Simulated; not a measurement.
## Work function of some bcc solids

Method: r²SCAN (PAW), on slabs with relaxed atoms in the unreconstructed 1×1 surface cell; real surfaces such as W (100) and Mo (100) can reconstruct on cooling. References are measured values at room or unstated temperature, uncorrected, so that the deviations hold thermal and zero-point effects besides the level's error. The table is a random draw of 10 from 13 values with such references.

Values in eV.

```csv
solid,reference,r²SCAN,deviation (eV)
bcc Mo (111),4.52†,3.99,-0.53
bcc Fe (100),4.75†,3.74,-1.01
bcc W (110),5.25†,4.87,-0.38
bcc W (100),4.65†,4.07,-0.58
bcc W (211),4.76†,4.35,-0.41
bcc Ta (110),4.74†,4.83,+0.090
bcc Mo (211),4.36†,4.09,-0.27
bcc Nb (111),4.08†,3.83,-0.25
bcc Mo (100),4.45†,3.77,-0.68
bcc W (111),4.47†,4.20,-0.27
```

Over these 10 values the mean deviation is -0.43 eV, the mean absolute deviation 0.45 eV (median 0.40 eV), and the worst case bcc Fe (100) at -1.01 eV (its reference is marked and can be at fault); the value is too low in 9 of 10 cases. Over all 13 the mean deviation is -0.42 eV and the mean absolute deviation 0.43 eV (median 0.38 eV).

Spin–orbit coupling is left out, also for the solids with elements from indium on (bcc W, bcc Ta); its size isn't shown.

† marks references with one source in our tables, § those from which another value on file, of any temperature, differs by over 15 %.

Differences are worked out from the printed values.

Each level is taken at its own relaxed cell. The program's density-functional and Hartree–Fock values are scalar-relativistic unless marked +SOC, with PAW data made under PBE.

Not in this set, of the bcc surfaces with a reference value in our tables and a result at some level: 4 for no value at r²SCAN (not run, a failed fit, an unstable or unbound cell, or a value held back for tests); 1 for a run that failed a test (r²SCAN, another face of bcc Fe). These can be a level's worst cases. Layered and molecular crystals are counted apart. The metals Ce to Yb are counted apart.

References as tabulated in Tran et al. (2019), arXiv:1902.07811.
